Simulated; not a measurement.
# BSiH (singlet): wB97M-V, B2PLYP over a scan of the distance Si1–B2, cc-pVDZ, part 2 of 3

Gaussian basis; cc-pVDZ, all electrons in the functionals, frozen cores in the correlation of double hybrids and RPA. The steps go on from the part before.

## (10) wB97M-V, 4.531 Å

The input, in.yaml:

```yaml
crystal:
  periodic: [false, false, false]
  atoms:
    - {symbol: Si, position_ang: [0.000000, 0.000000, 1.005045]}
    - {symbol: B, position_ang: [0.000000, 0.000000, -3.525955]}
    - {symbol: H, position_ang: [0.000000, 0.000000, 2.520910]}
basis:
  gaussian: {orbitals: cc-pVDZ}
magnetization: {spin_polarized: true, initial_magnetization: 0}
hamiltonian: {xc: {name: wB97M-V}}
output: {forces: true, orbitals: {seedname: orbitals}}
```

Started as:

```bash
$ dft run in.yaml --threads 1 --pin off --events-out ev --progress --plain --max-ram 2393MiB
```

The log of the run:

```text
Functional definition: wB97M-V
  name "wB97M-V"
  cite "Mardirossian & Head-Gordon, J. Chem. Phys. 144, 214110 (2016) doi:10.1063/1.4952647"
  cite "Becke, J. Chem. Phys. 107, 8554 (1997) doi:10.1063/1.475007"
  cite "Vydrov & Van Voorhis, J. Chem. Phys. 133, 244103 (2010) doi:10.1063/1.3521275"
  # Of w^i u^j: cxij and so on, Table III.
  parameter omega = 0.3/bohr
  parameter cx = 0.15
  parameter cx01 = 1.007
  parameter cx10 = 0.259
  parameter css00 = 0.443
  parameter css04 = -1.437
  parameter css10 = -4.535
  parameter css20 = -3.390
  parameter css43 = 4.278
  parameter cos00 = 1.000
  parameter cos10 = 1.358
  parameter cos20 = 2.924
  parameter cos21 = -8.812
  parameter cos60 = -1.390
  parameter cos61 = 9.142
  parameter b = 6.0
  parameter c = 0.01
  gx(w, u) = 1 - cx + cx01*u + cx10*w
  gss(w, u) = css00 + css04*u^4 + css10*w + css20*w^2 + css43*w^4*u^3
  gos(w, u) = cos00 + cos10*w + (cos20 + cos21*u)*w^2 + (cos60 + cos61*u)*w^6
  exchange = spin_sum(e_x_unif_sr(omega)*gx(b97_w, b97_u_x)) + cx*exact_x_sr(omega) + exact_x_lr(omega)
  correlation = spin_sum(e_c_pw_mod_same_spin*gss(b97_w, b97_u_same))
      + integral(e_c_pw_mod_opposite_spin*gos(b97_w_opposite, b97_u_opposite)) + vv10(b, c)
362 factors; integrals over basis functions are off by at most 1.4e-3 eV
129 factors; integrals over basis functions are off by at most 1.2e-5 eV
mean field evaluation 1: about -8554.5924 eV, gradient 9.9e0 eV
mean field evaluation 2: about -8478.0918 eV, gradient 5.5e1 eV
mean field evaluation 4: about -8552.0635 eV, gradient 1.7e1 eV
mean field evaluation 8: about -8558.8672 eV, gradient 1.6e-1 eV
mean field evaluation 16: about -8558.9187 eV, gradient 5.5e-1 eV
mean field evaluation 32: about -8560.8731 eV, gradient 1.2e-1 eV
mean field evaluation 64: about -8559.1109 eV, gradient 1.6e0 eV
mean field evaluation 96: about -8560.8573 eV, gradient 9.5e-6 eV
mean field evaluation 128: about -8558.8783 eV, gradient 6.5e-6 eV
mean field -8560.87862417 eV, -314.6064866664 hartree, gradient 6.0e-9 eV, S^2 1.002018; 11 other end points of the search recorded, 0 dependent functions left out
the calculation of the forces begins
reference -8560.87866223 eV, -314.6064880650 hartree; 10, 10 occupied and 27, 27 virtual orbitals, 362 factors
Total energy: -8560.87866223 eV, -314.6064880650 hartree
Atom 0 at     0.000000     0.000000     1.005045 Å, force     0.000000     0.000000    -0.381785 eV/Å
Atom 1 at     0.000000     0.000000    -3.525955 Å, force    -0.000000    -0.000000     0.038117 eV/Å
Atom 2 at     0.000000     0.000000     2.520910 Å, force    -0.000000    -0.000000     0.343668 eV/Å
Dipole moment:    -0.000000    -0.000000     0.063064 e Å
```

Wall time 45 s (1 thread of Arm Neoverse V1, shared host).

From the report: ⟨S²⟩ of the determinant 1.002 (pure singlet: 0.00). The determinant is far from a pure spin state, so its energy mixes those of several spin states (harmless only where they are near-degenerate, as at dissociation).

From 3.682 Å: +61.5 meV.

## (11) wB97M-V, 5.519 Å

The input, in.yaml:

```yaml
crystal:
  periodic: [false, false, false]
  atoms:
    - {symbol: Si, position_ang: [0.000000, 0.000000, 1.334378]}
    - {symbol: B, position_ang: [0.000000, 0.000000, -4.184622]}
    - {symbol: H, position_ang: [0.000000, 0.000000, 2.850243]}
basis:
  gaussian: {orbitals: cc-pVDZ}
magnetization: {spin_polarized: true, initial_magnetization: 0}
hamiltonian: {xc: {name: wB97M-V}}
output: {forces: true, orbitals: {seedname: orbitals}}
```

The command is unchanged.

The log of the run:

```text
Functional definition: wB97M-V
  name "wB97M-V"
  cite "Mardirossian & Head-Gordon, J. Chem. Phys. 144, 214110 (2016) doi:10.1063/1.4952647"
  cite "Becke, J. Chem. Phys. 107, 8554 (1997) doi:10.1063/1.475007"
  cite "Vydrov & Van Voorhis, J. Chem. Phys. 133, 244103 (2010) doi:10.1063/1.3521275"
  # Of w^i u^j: cxij and so on, Table III.
  parameter omega = 0.3/bohr
  parameter cx = 0.15
  parameter cx01 = 1.007
  parameter cx10 = 0.259
  parameter css00 = 0.443
  parameter css04 = -1.437
  parameter css10 = -4.535
  parameter css20 = -3.390
  parameter css43 = 4.278
  parameter cos00 = 1.000
  parameter cos10 = 1.358
  parameter cos20 = 2.924
  parameter cos21 = -8.812
  parameter cos60 = -1.390
  parameter cos61 = 9.142
  parameter b = 6.0
  parameter c = 0.01
  gx(w, u) = 1 - cx + cx01*u + cx10*w
  gss(w, u) = css00 + css04*u^4 + css10*w + css20*w^2 + css43*w^4*u^3
  gos(w, u) = cos00 + cos10*w + (cos20 + cos21*u)*w^2 + (cos60 + cos61*u)*w^6
  exchange = spin_sum(e_x_unif_sr(omega)*gx(b97_w, b97_u_x)) + cx*exact_x_sr(omega) + exact_x_lr(omega)
  correlation = spin_sum(e_c_pw_mod_same_spin*gss(b97_w, b97_u_same))
      + integral(e_c_pw_mod_opposite_spin*gos(b97_w_opposite, b97_u_opposite)) + vv10(b, c)
362 factors; integrals over basis functions are off by at most 1.4e-3 eV
129 factors; integrals over basis functions are off by at most 1.2e-5 eV
mean field evaluation 1: about -8553.9567 eV, gradient 9.6e0 eV
mean field evaluation 2: about -8473.6243 eV, gradient 5.4e1 eV
mean field evaluation 4: about -8551.3721 eV, gradient 1.6e1 eV
mean field evaluation 8: about -8558.4757 eV, gradient 1.1e-2 eV
mean field evaluation 16: about -8558.5255 eV, gradient 6.6e-1 eV
mean field evaluation 32: about -8560.8556 eV, gradient 1.2e-1 eV
mean field evaluation 64: about -8560.8575 eV, gradient 1.2e-3 eV
mean field evaluation 96: about -8560.8519 eV, gradient 1.5e-1 eV
mean field evaluation 128: about -8560.8474 eV, gradient 8.9e-1 eV
mean field -8560.85787060 eV, -314.6057239866 hartree, gradient 5.8e-9 eV, S^2 1.001949; 11 other end points of the search recorded, 0 dependent functions left out
the calculation of the forces begins
reference -8560.85791148 eV, -314.6057254889 hartree; 10, 10 occupied and 27, 27 virtual orbitals, 362 factors
Total energy: -8560.85791148 eV, -314.6057254889 hartree
Atom 0 at     0.000000     0.000000     1.334378 Å, force    -0.000000     0.000000    -0.363341 eV/Å
Atom 1 at     0.000000     0.000000    -4.184622 Å, force    -0.000000    -0.000000     0.010448 eV/Å
Atom 2 at     0.000000     0.000000     2.850243 Å, force     0.000000     0.000000     0.352893 eV/Å
Dipole moment:     0.000000    -0.000000     0.047640 e Å
```

Wall time 46 s (1 thread of Arm Neoverse V1, shared host).

From the report: ⟨S²⟩ of the determinant 1.002 (pure singlet: 0.00). The determinant is far from a pure spin state, so its energy mixes those of several spin states (harmless only where they are near-degenerate, as at dissociation).

From 3.682 Å: +82.2 meV.

## (12) wB97M-V, 6.788 Å

The input, in.yaml:

```yaml
crystal:
  periodic: [false, false, false]
  atoms:
    - {symbol: Si, position_ang: [0.000000, 0.000000, -1.757378]}
    - {symbol: B, position_ang: [0.000000, 0.000000, 5.030622]}
    - {symbol: H, position_ang: [0.000000, 0.000000, -3.273243]}
basis:
  gaussian: {orbitals: cc-pVDZ}
magnetization: {spin_polarized: true, initial_magnetization: 0}
hamiltonian: {xc: {name: wB97M-V}}
output: {forces: true, orbitals: {seedname: orbitals}}
```

The command is unchanged.

The log of the run:

```text
Functional definition: wB97M-V
  name "wB97M-V"
  cite "Mardirossian & Head-Gordon, J. Chem. Phys. 144, 214110 (2016) doi:10.1063/1.4952647"
  cite "Becke, J. Chem. Phys. 107, 8554 (1997) doi:10.1063/1.475007"
  cite "Vydrov & Van Voorhis, J. Chem. Phys. 133, 244103 (2010) doi:10.1063/1.3521275"
  # Of w^i u^j: cxij and so on, Table III.
  parameter omega = 0.3/bohr
  parameter cx = 0.15
  parameter cx01 = 1.007
  parameter cx10 = 0.259
  parameter css00 = 0.443
  parameter css04 = -1.437
  parameter css10 = -4.535
  parameter css20 = -3.390
  parameter css43 = 4.278
  parameter cos00 = 1.000
  parameter cos10 = 1.358
  parameter cos20 = 2.924
  parameter cos21 = -8.812
  parameter cos60 = -1.390
  parameter cos61 = 9.142
  parameter b = 6.0
  parameter c = 0.01
  gx(w, u) = 1 - cx + cx01*u + cx10*w
  gss(w, u) = css00 + css04*u^4 + css10*w + css20*w^2 + css43*w^4*u^3
  gos(w, u) = cos00 + cos10*w + (cos20 + cos21*u)*w^2 + (cos60 + cos61*u)*w^6
  exchange = spin_sum(e_x_unif_sr(omega)*gx(b97_w, b97_u_x)) + cx*exact_x_sr(omega) + exact_x_lr(omega)
  correlation = spin_sum(e_c_pw_mod_same_spin*gss(b97_w, b97_u_same))
      + integral(e_c_pw_mod_opposite_spin*gos(b97_w_opposite, b97_u_opposite)) + vv10(b, c)
362 factors; integrals over basis functions are off by at most 1.4e-3 eV
129 factors; integrals over basis functions are off by at most 1.3e-5 eV
mean field evaluation 1: about -8553.4807 eV, gradient 9.5e0 eV
mean field evaluation 2: about -8469.6152 eV, gradient 5.4e1 eV
mean field evaluation 4: about -8551.0397 eV, gradient 1.6e1 eV
mean field evaluation 8: about -8558.2036 eV, gradient 2.5e-1 eV
mean field evaluation 16: about -8560.8502 eV, gradient 5.7e-3 eV
mean field evaluation 32: about -8560.8511 eV, gradient 2.8e-4 eV
mean field evaluation 64: about -8560.8502 eV, gradient 2.5e-4 eV
mean field evaluation 96: about -8560.8437 eV, gradient 7.6e-1 eV
mean field -8560.85112218 eV, -314.6054759867 hartree, gradient 4.5e-10 eV, S^2 1.001940; 6 other end points of the search recorded, 0 dependent functions left out
the calculation of the forces begins
reference -8560.85116650 eV, -314.6054776157 hartree; 10, 10 occupied and 27, 27 virtual orbitals, 362 factors
Total energy: -8560.85116650 eV, -314.6054776157 hartree
Atom 0 at     0.000000     0.000000    -1.757378 Å, force     0.000000     0.000000     0.359652 eV/Å
Atom 1 at     0.000000     0.000000     5.030622 Å, force    -0.000000    -0.000000    -0.002263 eV/Å
Atom 2 at     0.000000     0.000000    -3.273243 Å, force    -0.000000    -0.000000    -0.357389 eV/Å
Dipole moment:     0.000000     0.000000    -0.041159 e Å
```

Run time: 40 s. Hardware: 1 thread of Arm Neoverse V1, shared host.

From the report: ⟨S²⟩ of the determinant 1.002 (pure singlet: 0.00). The determinant is far from a pure spin state, so its energy mixes those of several spin states (harmless only where they are near-degenerate, as at dissociation).

From 3.682 Å: +89.0 meV.

## (13) B2PLYP, 1.613 Å

The input, in.yaml:

```yaml
crystal:
  periodic: [false, false, false]
  atoms:
    - {symbol: Si, position_ang: [0.000000, 0.000000, 0.032378]}
    - {symbol: B, position_ang: [0.000000, 0.000000, -1.580622]}
    - {symbol: H, position_ang: [0.000000, 0.000000, 1.548243]}
basis:
  gaussian: {orbitals: cc-pVDZ}
magnetization: {spin_polarized: true, initial_magnetization: 0}
hamiltonian: {xc: {name: B2PLYP}}
correlation: {electrons: outside_noble_gas}
```

Same command.

The log of the run (excerpt; [...] marks lines left out):

```text
Functional definition: B2PLYP
  name "B2PLYP"
  cite "Grimme, J. Chem. Phys. 124, 034108 (2006) doi:10.1063/1.2148954"
  cite "Becke, Phys. Rev. A 38, 3098 (1988) doi:10.1103/PhysRevA.38.3098"
  cite "Lee, Yang & Parr, Phys. Rev. B 37, 785 (1988) doi:10.1103/PhysRevB.37.785"
[...]
360 factors; integrals over basis functions are off by at most 1.2e-3 eV
[...]
mean field -8557.19516758 eV, -314.4711221334 hartree, gradient 9.1e-7 eV, S^2 1.049265; 10 other end points of the search recorded, 0 dependent functions left out
6 core orbitals not correlated: weight in the atoms' cores, before any rotation towards them, 1.000 or more for the frozen orbitals, at most 0.000 for the correlated occupied ones
reference -8557.19528183 eV, -314.4711263320 hartree; 4, 4 occupied and 27, 27 virtual orbitals, 360 factors
second order -4.69812894 eV of doubles, -0.00000000 eV of singles
Total energy: -8558.46377664 eV, -314.5177426566 hartree
```

It took 5 s on 1 thread of Arm Neoverse V1, shared host.

From the report: ⟨S²⟩ of the determinant 1.049 (pure singlet: 0.00). The determinant is far from a pure spin state, so its energy mixes those of several spin states (harmless only where they are near-degenerate, as at dissociation).

## (14) B2PLYP, 1.821 Å

The input, in.yaml:

```yaml
crystal:
  periodic: [false, false, false]
  atoms:
    - {symbol: Si, position_ang: [0.000000, 0.000000, 0.101712]}
    - {symbol: B, position_ang: [0.000000, 0.000000, -1.719288]}
    - {symbol: H, position_ang: [0.000000, 0.000000, 1.617577]}
basis:
  gaussian: {orbitals: cc-pVDZ}
magnetization: {spin_polarized: true, initial_magnetization: 0}
hamiltonian: {xc: {name: B2PLYP}}
correlation: {electrons: outside_noble_gas}
```

Launched as before.

The log of the run (excerpt; [...] marks lines left out):

```text
Functional definition: B2PLYP
  name "B2PLYP"
  cite "Grimme, J. Chem. Phys. 124, 034108 (2006) doi:10.1063/1.2148954"
  cite "Becke, Phys. Rev. A 38, 3098 (1988) doi:10.1103/PhysRevA.38.3098"
  cite "Lee, Yang & Parr, Phys. Rev. B 37, 785 (1988) doi:10.1103/PhysRevB.37.785"
[...]
360 factors; integrals over basis functions are off by at most 1.2e-3 eV
[...]
mean field -8557.67007407 eV, -314.4885746250 hartree, gradient 4.4e-6 eV, S^2 1.175984; 10 other end points of the search recorded, 0 dependent functions left out
6 core orbitals not correlated: weight in the atoms' cores, before any rotation towards them, 1.000 or more for the frozen orbitals, at most 0.000 for the correlated occupied ones
reference -8557.67019067 eV, -314.4885789101 hartree; 4, 4 occupied and 27, 27 virtual orbitals, 360 factors
second order -4.81384052 eV of doubles, -0.00000000 eV of singles
Total energy: -8558.96992761 eV, -314.5363433616 hartree
```

It took 7.5 s on 1 thread of Arm Neoverse V1, shared host.

From the report: ⟨S²⟩ of the determinant 1.176 (pure singlet: 0.00). The determinant is far from a pure spin state, so its energy mixes those of several spin states (harmless only where they are near-degenerate, as at dissociation).

## (15) B2PLYP, 2.039 Å

The input, in.yaml:

```yaml
crystal:
  periodic: [false, false, false]
  atoms:
    - {symbol: Si, position_ang: [0.000000, 0.000000, 0.174230]}
    - {symbol: B, position_ang: [0.000000, 0.000000, -1.864326]}
    - {symbol: H, position_ang: [0.000000, 0.000000, 1.690095]}
basis:
  gaussian: {orbitals: cc-pVDZ}
magnetization: {spin_polarized: true, initial_magnetization: 0}
hamiltonian: {xc: {name: B2PLYP}}
correlation: {electrons: outside_noble_gas}
```

Launched as before.

The log of the run (excerpt; [...] marks lines left out):

```text
Functional definition: B2PLYP
  name "B2PLYP"
  cite "Grimme, J. Chem. Phys. 124, 034108 (2006) doi:10.1063/1.2148954"
  cite "Becke, Phys. Rev. A 38, 3098 (1988) doi:10.1103/PhysRevA.38.3098"
  cite "Lee, Yang & Parr, Phys. Rev. B 37, 785 (1988) doi:10.1103/PhysRevB.37.785"
[...]
360 factors; integrals over basis functions are off by at most 1.3e-3 eV
[...]
mean field -8557.96079999 eV, -314.4992586056 hartree, gradient 2.0e-6 eV, S^2 1.008524; 11 other end points of the search recorded, 0 dependent functions left out
6 core orbitals not correlated: weight in the atoms' cores, before any rotation towards them, 1.000 or more for the frozen orbitals, at most 0.000 for the correlated occupied ones
reference -8557.96091993 eV, -314.4992630132 hartree; 4, 4 occupied and 27, 27 virtual orbitals, 360 factors
second order -5.06479485 eV of doubles, -0.00000000 eV of singles
Total energy: -8559.32841454 eV, -314.5495175132 hartree
```

Run time: 5 s. Hardware: 1 thread of Arm Neoverse V1, shared host.

From the report: ⟨S²⟩ of the determinant 1.009 (pure singlet: 0.00). The determinant is far from a pure spin state, so its energy mixes those of several spin states (harmless only where they are near-degenerate, as at dissociation).

## (16) B2PLYP, 2.260 Å

The input, in.yaml:

```yaml
crystal:
  periodic: [false, false, false]
  atoms:
    - {symbol: Si, position_ang: [0.000000, 0.000000, 0.248045]}
    - {symbol: B, position_ang: [0.000000, 0.000000, -2.011955]}
    - {symbol: H, position_ang: [0.000000, 0.000000, 1.763910]}
basis:
  gaussian: {orbitals: cc-pVDZ}
magnetization: {spin_polarized: true, initial_magnetization: 0}
hamiltonian: {xc: {name: B2PLYP}}
correlation: {electrons: outside_noble_gas}
```

Same command.

The log of the run (excerpt; [...] marks lines left out):

```text
Functional definition: B2PLYP
  name "B2PLYP"
  cite "Grimme, J. Chem. Phys. 124, 034108 (2006) doi:10.1063/1.2148954"
  cite "Becke, Phys. Rev. A 38, 3098 (1988) doi:10.1103/PhysRevA.38.3098"
  cite "Lee, Yang & Parr, Phys. Rev. B 37, 785 (1988) doi:10.1103/PhysRevB.37.785"
[...]
360 factors; integrals over basis functions are off by at most 1.3e-3 eV
[...]
mean field -8557.72605359 eV, -314.4906318344 hartree, gradient 1.3e-6 eV, S^2 1.008463; 14 other end points of the search recorded, 0 dependent functions left out
6 core orbitals not correlated: weight in the atoms' cores, before any rotation towards them, 1.000 or more for the frozen orbitals, at most 0.000 for the correlated occupied ones
reference -8557.72617593 eV, -314.4906363302 hartree; 4, 4 occupied and 27, 27 virtual orbitals, 360 factors
second order -5.20234421 eV of doubles, -0.00000000 eV of singles
Total energy: -8559.13080886 eV, -314.5422556385 hartree
```

Wall time 6 s (1 thread of Arm Neoverse V1, shared host).

From the report: ⟨S²⟩ of the determinant 1.008 (pure singlet: 0.00). The determinant is far from a pure spin state, so its energy mixes those of several spin states (harmless only where they are near-degenerate, as at dissociation).

## (17) B2PLYP, 2.468 Å

The input, in.yaml:

```yaml
crystal:
  periodic: [false, false, false]
  atoms:
    - {symbol: Si, position_ang: [0.000000, 0.000000, 0.317378]}
    - {symbol: B, position_ang: [0.000000, 0.000000, -2.150622]}
    - {symbol: H, position_ang: [0.000000, 0.000000, 1.833243]}
basis:
  gaussian: {orbitals: cc-pVDZ}
magnetization: {spin_polarized: true, initial_magnetization: 0}
hamiltonian: {xc: {name: B2PLYP}}
correlation: {electrons: outside_noble_gas}
```

Same command.

The log of the run (excerpt; [...] marks lines left out):

```text
Functional definition: B2PLYP
  name "B2PLYP"
  cite "Grimme, J. Chem. Phys. 124, 034108 (2006) doi:10.1063/1.2148954"
  cite "Becke, Phys. Rev. A 38, 3098 (1988) doi:10.1103/PhysRevA.38.3098"
  cite "Lee, Yang & Parr, Phys. Rev. B 37, 785 (1988) doi:10.1103/PhysRevB.37.785"
[...]
360 factors; integrals over basis functions are off by at most 1.4e-3 eV
[...]
mean field -8557.30934092 eV, -314.4753179262 hartree, gradient 2.8e-6 eV, S^2 1.010165; 11 other end points of the search recorded, 0 dependent functions left out
6 core orbitals not correlated: weight in the atoms' cores, before any rotation towards them, 1.000 or more for the frozen orbitals, at most 0.000 for the correlated occupied ones
reference -8557.30946637 eV, -314.4753225366 hartree; 4, 4 occupied and 27, 27 virtual orbitals, 360 factors
second order -5.23992736 eV of doubles, -0.00000000 eV of singles
Total energy: -8558.72424676 eV, -314.5273147568 hartree
```

Wall time 5.5 s (1 thread of Arm Neoverse V1, shared host).

From the report: ⟨S²⟩ of the determinant 1.010 (pure singlet: 0.00). The determinant is far from a pure spin state, so its energy mixes those of several spin states (harmless only where they are near-degenerate, as at dissociation).

## (18) B2PLYP, 2.857 Å

The input, in.yaml:

```yaml
crystal:
  periodic: [false, false, false]
  atoms:
    - {symbol: Si, position_ang: [0.000000, 0.000000, -0.447045]}
    - {symbol: B, position_ang: [0.000000, 0.000000, 2.409955]}
    - {symbol: H, position_ang: [0.000000, 0.000000, -1.962910]}
basis:
  gaussian: {orbitals: cc-pVDZ}
magnetization: {spin_polarized: true, initial_magnetization: 0}
hamiltonian: {xc: {name: B2PLYP}}
correlation: {electrons: outside_noble_gas}
```

Launched as before.

The log of the run (excerpt; [...] marks lines left out):

```text
Functional definition: B2PLYP
  name "B2PLYP"
  cite "Grimme, J. Chem. Phys. 124, 034108 (2006) doi:10.1063/1.2148954"
  cite "Becke, Phys. Rev. A 38, 3098 (1988) doi:10.1103/PhysRevA.38.3098"
  cite "Lee, Yang & Parr, Phys. Rev. B 37, 785 (1988) doi:10.1103/PhysRevB.37.785"
[...]
362 factors; integrals over basis functions are off by at most 1.4e-3 eV
[...]
mean field -8556.88128490 eV, -314.4595871576 hartree, gradient 2.5e-6 eV, S^2 1.015298; 13 other end points of the search recorded, 0 dependent functions left out
6 core orbitals not correlated: weight in the atoms' cores, before any rotation towards them, 1.000 or more for the frozen orbitals, at most 0.000 for the correlated occupied ones
reference -8556.88141585 eV, -314.4595919701 hartree; 4, 4 occupied and 27, 27 virtual orbitals, 362 factors
second order -4.04871470 eV of doubles, -0.00000000 eV of singles
Total energy: -8557.97456882 eV, -314.4997646007 hartree
```

Run time: 6.5 s. Hardware: 1 thread of Arm Neoverse V1, shared host.

From the report: ⟨S²⟩ of the determinant 1.015 (pure singlet: 0.00). The determinant is far from a pure spin state, so its energy mixes those of several spin states (harmless only where they are near-degenerate, as at dissociation).

[end of part 2 of 3]
